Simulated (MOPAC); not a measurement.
A run for MOPAC: AM1 on C2, a point of a bond scan (R = 1.684 Å).

```
AM1 1SCF PRECISE CHARGE=0 THREADS=1
C2

C     -0.00000000 1    -0.00000000 1    -0.62354277 1
C      0.00000000 1     0.00000000 1     1.06002271 1
```

The log:

```
*******************************************************************************
 **                                                                           **
 **                              MOPAC v23.2.5                                **
 **                                                                           **
 *******************************************************************************
 ** MOPAC's Digital Object Identifier: https://doi.org/10.5281/zenodo.6511958 **
 **                                                                           **
 ** Please cite the open-source release paper for use of this MOPAC version:  **
 ** J. E. Moussa and J. J. P. Stewart (2026)                                  **
 ** MOPAC: An open-source semiempirical molecular orbital program             **
 ** J. Open Source Softw., 11(119), 8025, https://doi.org/10.21105/joss.08025 **
 *******************************************************************************

                              AM1 CALCULATION RESULTS

 *******************************************************************************
 *  AM1        - The AM1 Hamiltonian to be used
 *
 *
 *
 *                 CHARGE ON SYSTEM = 0
 *
 *
 *
 *  PRECISE    - TIGHTER CRITERIA TO BE USED
 *  1SCF       - DO 1 SCF AND THEN STOP
 *  THREADS=1  - MULTI-THREADING NOT USED
 *  T=         - A TIME OF 172800.0 SECONDS REQUESTED
 *  DUMP=N     - RESTART FILE WRITTEN EVERY 7200.0 SECONDS REQUESTED
 *******************************************************************************
AM1 1SCF PRECISE CHARGE=0 THREADS=1
 C2

   ATOM   CHEMICAL          X               Y               Z
  NUMBER   SYMBOL      (ANGSTROMS)     (ANGSTROMS)     (ANGSTROMS)

     1       C         -0.00000000  *  -0.00000000  *  -0.62354277  *
     2       C          0.00000000  *   0.00000000  *   1.06002271  *



          CARTESIAN COORDINATES

    NO.       ATOM           X           Y           Z

     1         C         -0.0000     -0.0000     -0.6235
     2         C          0.0000      0.0000      1.0600

  C: (AM1): M.J.S. DEWAR ET AL, J. AM. CHEM. SOC. 107 3902-3909 (1985)

           Empirical Formula: C2  =     2 atoms



      MOLECULAR POINT GROUP   :   D*h


      RHF CALCULATION, NO. OF DOUBLY OCCUPIED LEVELS = 4


 -------------------------------------------------------------------------------
 AM1 1SCF PRECISE CHARGE=0 THREADS=1
 C2



     1SCF WAS SPECIFIED, SO BFGS WAS NOT USED
     SCF FIELD WAS ACHIEVED


                              AM1 CALCULATION
                                                       MOPAC v23.2.5 Linux




          FINAL HEAT OF FORMATION =        306.91037 KCAL/MOL =    1284.11300 KJ/MOL


          COSMO AREA              =         70.95 SQUARE ANGSTROMS
          COSMO VOLUME            =         53.55 CUBIC ANGSTROMS

          IONIZATION POTENTIAL    =          9.143845 EV
          HOMO LUMO ENERGIES (EV) =         -9.144 -1.921
          NO. OF FILLED LEVELS    =          4
          MOLECULAR WEIGHT        =         24.0220         POINT GROUP:  D*h

          MOLECULAR DIMENSIONS (Angstroms)

            Atom       Atom       Distance
            C     2    C     1     1.68357
            C     2    C     1     0.00000
            C     1    C     2     0.00000


          SCF CALCULATIONS        =          1





   ATOM   CHEMICAL          X               Y               Z
  NUMBER   SYMBOL      (ANGSTROMS)     (ANGSTROMS)     (ANGSTROMS)

     1       C         -0.00000000  *  -0.00000000  *  -0.62354277  *
     2       C          0.00000000  *   0.00000000  *   1.06002271  *

                             CARTESIAN COORDINATES

   1    C       -0.000000000    -0.000000000    -0.623542770
   2    C        0.000000000     0.000000000     1.060022710


           Empirical Formula: C2  =     2 atoms



      MOLECULAR POINT GROUP   :   D*h


                  EIGENVALUES
 -25.86314 -16.84940  -9.91090  -9.14385  -1.92082  -0.30971   0.36430   2.58407


              NET ATOMIC CHARGES AND DIPOLE CONTRIBUTIONS

  ATOM NO.   TYPE          CHARGE      No. of ELECS.   s-Pop       p-Pop
    1          C          -0.000000        4.0000     1.91153     2.08847
    2          C           0.000000        4.0000     1.91153     2.08847
 DIPOLE           X         Y         Z       TOTAL
 POINT-CHG.     0.000     0.000     0.000     0.000
 HYBRID        -0.000     0.000    -0.000     0.000
 SUM           -0.000     0.000     0.000     0.000


          ATOMIC ORBITAL ELECTRON POPULATIONS

     Atom    s        px        py        pz
    1  C   1.91153   1.00000   0.00000   1.08847
    2  C   1.91153   1.00000   0.00000   1.08847

 **********************
 *                    *
 * JOB ENDED NORMALLY *
 *                    *
 **********************




 == MOPAC DONE ==
```

The run finished.

Cost: around 0.020 core-seconds (rough).
